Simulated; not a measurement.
# CH5B (triplet): correlated methods under varied settings at distance B1–H4 along a hydrogen transfer = 1.194 Å

What do other methods and options give for CH5B (triplet) at this geometry, and how long do they take?

Program: an electronic-structure code, Gaussian basis. Level of theory: the settings change from run to run. These are calculated values, not measurements.

10 further runs of the same task are left out: 2 for a mislabelled method, 7 that didn't finish, 1 set aside as unsound or not needed.

### Step 1. The system

The geometry derives from fragments relaxed apart (PBE0/def2-TZVP) and kept rigid, so it is no stationary point. A hydrogen atom is moved between rigid fragments.

7 atoms, charge 0, spin multiplicity 3.

Atoms are counted from 1 here; the program's logs count them from 0.

Bond lengths: B1–H2 1.193 Å, B1–H3 1.193 Å, B1–H4 1.193 Å, C5–H6 1.079 Å, C5–H7 1.079 Å. Angles: H2–B1–H3 120.0°, H2–B1–H4 120.0°, H3–B1–H4 120.0°, H6–C5–H7 134.8°.

### Step 2. NEVPT2(12,8)/6-31G*

File in.yaml:

```yaml
crystal:
  periodic: [false, false, false]
  atoms:
    - {symbol: B, position_ang: [-1.334908, 0.000000, 0.000000]}
    - {symbol: H, position_ang: [-1.931642, 1.033571, 0.000000]}
    - {symbol: H, position_ang: [-1.931642, -1.033571, 0.000000]}
    - {symbol: H, position_ang: [-0.141443, 0.000000, 0.000000]}
    - {symbol: C, position_ang: [1.257092, 0.000000, 0.000000]}
    - {symbol: H, position_ang: [1.671560, 0.000000, 0.996161]}
    - {symbol: H, position_ang: [1.671560, 0.000000, -0.996161]}
basis:
  gaussian: {orbitals: "6-31G*"}
magnetization: {spin_polarized: false, initial_magnetization: 2}
correlation: {method: sc_nevpt2, electrons: outside_noble_gas, active_space: {window: {electrons: 12, orbitals: 8}, states: [{multiplicity: 3, weights: [0.5, 1, 1, 1]}, {multiplicity: 5, weights: [1]}]}}
output: {forces: true}
```

On the command line:

```sh
$ dft run in.yaml --threads 1 --pin off --events-out ev --progress --plain --max-ram 2393MiB
```

What it wrote, cut to the lines that bear on the results:

```text
Functional definition: HF
  name "HF"
  cite "Fock, Z. Phys. 61, 126 (1930) doi:10.1007/BF01340294"
  parent pbe
[...]
766 factors; integrals over basis functions are off by at most 2.2e-7 eV
[...]
mean field -1775.59024580 eV, -65.2517379949 hartree, gradient 4.5e-6 eV, S^2 2.000000; 3 other end points of the search recorded, 0 dependent functions left out
reference -1775.59024580 eV, -65.2517379949 hartree; 9, 7 occupied and 31, 33 virtual orbitals, 766 factors
state -1775.62367904 eV, -65.2529666438 hartree
state -1774.09994295 eV, -65.1969703752 hartree
state -1771.00852299 eV, -65.0833627871 hartree
state -1769.45720069 eV, -65.0263527443 hartree
state -1775.62367904 eV, -65.2529666438 hartree; corrected -1779.94669700 eV, -65.4118346237 hartree
state -1774.09994295 eV, -65.1969703752 hartree; corrected -1778.61685882 eV, -65.3629639719 hartree
state -1771.00852299 eV, -65.0833627871 hartree; corrected -1775.57638680 eV, -65.2512286860 hartree
state -1769.45720069 eV, -65.0263527443 hartree; corrected -1774.25549098 eV, -65.2026866599 hartree
state -1769.89212126 eV, -65.0423357803 hartree
state -1769.89212126 eV, -65.0423357803 hartree; corrected -1774.72867396 eV, -65.2200758136 hartree
[...]
Total energy: -1776.25572424 eV, -65.2761938763 hartree
Atom 0 at    -1.334908     0.000000     0.000000 Å, force    -1.444668     0.000000     0.000000 eV/Å
Atom 1 at    -1.931642     1.033571     0.000000 Å, force    -0.659916     0.454784    -0.000000 eV/Å
Atom 2 at    -1.931642    -1.033571     0.000000 Å, force    -0.659916    -0.454784    -0.000000 eV/Å
Atom 3 at    -0.141443     0.000000     0.000000 Å, force     2.349218    -0.000000     0.000000 eV/Å
Atom 4 at     1.257092     0.000000     0.000000 Å, force    -0.600192    -0.000000     0.000000 eV/Å
Atom 5 at     1.671560     0.000000     0.996161 Å, force     0.507737     0.000000    -0.233721 eV/Å
Atom 6 at     1.671560     0.000000    -0.996161 Å, force     0.507737     0.000000     0.233721 eV/Å
Dipole moment:     0.475887    -0.000000     0.000000 e Å
```

Wall time 2.5 s (1 thread of Arm Neoverse V1, shared host).

From the report: 192 determinants; active occupations (of the averaged states) 2.00, 2.00, 2.00, 1.93, 1.56, 0.89, 0.84, 0.79.

### Step 3. MP2 on ROHF/cc-pVDZ

in.yaml: that of step 2 with these lines changed.

```diff
@@ -11,5 +11,6 @@
 basis:
-  gaussian: {orbitals: "6-31G*"}
+  gaussian: {orbitals: cc-pVDZ}
 magnetization: {spin_polarized: false, initial_magnetization: 2}
-correlation: {method: sc_nevpt2, electrons: outside_noble_gas, active_space: {window: {electrons: 12, orbitals: 8}, states: [{multiplicity: 3, weights: [0.5, 1, 1, 1]}, {multiplicity: 5, weights: [1]}]}}
+hamiltonian: {pseudopotentials: {relativity: scalar}}
+correlation: {method: mp2, electrons: valence}
 output: {forces: true}
```

The command is unchanged.

What it wrote, cut to the lines that bear on the results:

```text
Functional definition: HF
  name "HF"
  cite "Fock, Z. Phys. 61, 126 (1930) doi:10.1007/BF01340294"
  parent pbe
[...]
477 factors; integrals over basis functions are off by at most 1.5e-3 eV
[...]
mean field -1776.32269556 eV, -65.2786550272 hartree, gradient 1.1e-6 eV, S^2 2.000000; 3 other end points of the search recorded, 0 dependent functions left out
[...]
2 core orbitals not correlated: weight in the atoms' cores, before any rotation towards them, 1.000 or more for the frozen orbitals, at most 0.000 for the correlated occupied ones
reference -1776.32269556 eV, -65.2786550272 hartree; 7, 5 occupied and 44, 46 virtual orbitals, 477 factors
second order -5.57566155 eV of doubles, -0.14071689 eV of singles
[...]
Total energy: -1782.03907400 eV, -65.4887280601 hartree
Relativity: scalar
Atom 0 at    -1.334908     0.000000     0.000000 Å, force    -2.752338    -0.000000    -0.000000 eV/Å
Atom 1 at    -1.931642     1.033571     0.000000 Å, force    -0.146493     0.282972     0.000000 eV/Å
Atom 2 at    -1.931642    -1.033571     0.000000 Å, force    -0.146493    -0.282972    -0.000000 eV/Å
Atom 3 at    -0.141443     0.000000     0.000000 Å, force     1.099641    -0.000000     0.000000 eV/Å
Atom 4 at     1.257092     0.000000     0.000000 Å, force     0.524007     0.000000    -0.000000 eV/Å
Atom 5 at     1.671560     0.000000     0.996161 Å, force     0.710838     0.000000     0.245970 eV/Å
Atom 6 at     1.671560     0.000000    -0.996161 Å, force     0.710838    -0.000000    -0.245970 eV/Å
Dipole moment:     0.016011     0.000000     0.000000 e Å
```

Run time: 0.93 s. Hardware: 1 thread of Arm Neoverse V1, shared host.

### Step 4. CCSD on UHF/def2-mTZVP

in.yaml: that of step 3 with these lines changed.

```diff
@@ -11,6 +11,6 @@
 basis:
-  gaussian: {orbitals: cc-pVDZ}
-magnetization: {spin_polarized: false, initial_magnetization: 2}
-hamiltonian: {pseudopotentials: {relativity: scalar}}
-correlation: {method: mp2, electrons: valence}
-output: {forces: true}
+  gaussian: {orbitals: def2-mTZVP}
+magnetization: {spin_polarized: true, initial_magnetization: 2}
+hamiltonian: {pseudopotentials: {relativity: none}}
+correlation: {method: ccsd, electrons: all}
+accuracy: high
```

The command is unchanged.

What it wrote, cut to the lines that bear on the results:

```text
Functional definition: HF
  name "HF"
  cite "Fock, Z. Phys. 61, 126 (1930) doi:10.1007/BF01340294"
  parent pbe
[...]
1092 factors; integrals over basis functions are off by at most 3.5e-9 eV
[...]
mean field -1776.29983624 eV, -65.2778149624 hartree, gradient 1.8e-8 eV, S^2 2.028169; 1 other end points of the search recorded, 0 dependent functions left out
determinant -1776.29983624 eV, -65.2778149624 hartree, with singles and doubles -1783.00296490 eV, -65.5241503973 hartree
determinant -1774.51224191 eV, -65.2121220824 hartree, with singles and doubles -1781.67623684 eV, -65.4753940404 hartree
reference -1776.29983624 eV, -65.2778149624 hartree; 9, 7 occupied and 44, 46 virtual orbitals, 1092 factors
second order -5.64401770 eV of doubles, -0.00000000 eV of singles
cycle   1  -6.70311929 eV  change    9.4e-6 eV  update   3.4e-4
[...]
cycle  16  -6.70324864 eV  change  -6.7e-10 eV  update   1.7e-9
Total energy: -1783.00308488 eV, -65.5241548063 hartree
```

It took 6.5 s on 1 thread of Arm Neoverse V1, shared host; peak memory 0.27 GiB.

From the report: ⟨S²⟩ of the determinant 2.028 (pure triplet: 2.00); correlation -6.7032 eV; T1 0.012; largest double amplitude 0.04.

### Step 5. CCSD/def2-SVP

in.yaml: that of step 4 with these lines changed.

```diff
@@ -11,6 +11,7 @@
 basis:
-  gaussian: {orbitals: def2-mTZVP}
+  gaussian: {orbitals: def2-SVP}
 magnetization: {spin_polarized: true, initial_magnetization: 2}
-hamiltonian: {pseudopotentials: {relativity: none}}
-correlation: {method: ccsd, electrons: all}
-accuracy: high
+hamiltonian: {xc: {name: PBE}}
+correlation: {method: ccsd, electrons: valence}
+scf: {omitted_lower_state_checks: [cluster_reference]}
+output: {forces: true}
```

The command is unchanged.

What it wrote, cut to the lines that bear on the results:

```text
Functional definition: PBE
  name "PBE"
  cite "Perdew, Burke & Ernzerhof, Phys. Rev. Lett. 77, 3865 (1996) doi:10.1103/PhysRevLett.77.3865"
  parent pbe
[...]
554 factors; integrals over basis functions are off by at most 1.3e-3 eV
[...]
mean field -1783.99243286 eV, -65.5605126742 hartree, gradient 7.7e-6 eV, S^2 2.006263; 6 other end points of the search recorded, 0 dependent functions left out
2 core orbitals not correlated: weight in the atoms' cores, before any rotation towards them, 1.000 or more for the frozen orbitals, at most 0.000 for the correlated occupied ones
reference -1774.15523136 eV, -65.1990021869 hartree; 7, 5 occupied and 44, 46 virtual orbitals, 554 factors
second order -5.72462099 eV of doubles, -0.25857649 eV of singles
cycle   1  -6.70136285 eV  change   -7.2e-1 eV  update   5.3e-2
[...]
cycle  14  -6.95360386 eV  change    1.0e-7 eV  update   5.8e-8
[...]
Total energy: -1781.10883523 eV, -65.4545424156 hartree
Atom 0 at    -1.334908     0.000000     0.000000 Å, force    -2.657948    -0.000000     0.000000 eV/Å
Atom 1 at    -1.931642     1.033571     0.000000 Å, force    -0.145528     0.272472    -0.000000 eV/Å
Atom 2 at    -1.931642    -1.033571     0.000000 Å, force    -0.145528    -0.272472    -0.000000 eV/Å
Atom 3 at    -0.141443     0.000000     0.000000 Å, force     0.750865    -0.000000     0.000000 eV/Å
Atom 4 at     1.257092     0.000000     0.000000 Å, force     0.814245     0.000000     0.000000 eV/Å
Atom 5 at     1.671560     0.000000     0.996161 Å, force     0.691947     0.000000     0.243287 eV/Å
Atom 6 at     1.671560     0.000000    -0.996161 Å, force     0.691947    -0.000000    -0.243287 eV/Å
Dipole moment:     0.023646    -0.000000    -0.000000 e Å
Checks for a lower state left out: cluster_reference
```

It took 10 s on 1 thread of Arm Neoverse V1, shared host.

From the report: ⟨S²⟩ of the determinant 2.006 (pure triplet: 2.00); correlation -6.9536 eV; T1 0.018; largest double amplitude 0.04. The orbitals are Kohn-Sham ones, so correlation energy and T1 don't compare with those on Hartree-Fock orbitals.

### Step 6. The runs in one table

| level | correlated | functions | energy (eV) | time |
| --- | --- | --- | --- | --- |
| NEVPT2(12,8)/6-31G* (mean of several states) | outside noble gas | 40 | -1776.2557 | 2.5 s |
| MP2 on ROHF/cc-pVDZ (relativity set) | valence | 53 | -1782.0391 | 0.93 s |
| CCSD on UHF/def2-mTZVP | all | 53 | -1783.0031 | 6.5 s |
| CCSD/def2-SVP (on PBE orbitals) | valence | 53 | -1781.1088 | 10 s |

### Step 7. Outcome

| quantity | value |
| --- | --- |
| runs | 4 |
| quickest | MP2 on ROHF/cc-pVDZ (relativity set), 0.93 s |
| slowest | CCSD/def2-SVP (on PBE orbitals), 10 s |

What this shows: Total energies in different bases, with other cores or another treatment of relativity can't be set against each other. CCSD/def2-SVP (on PBE orbitals) took 11 times as long as MP2 on ROHF/cc-pVDZ (relativity set); the jobs differ in more than the method.
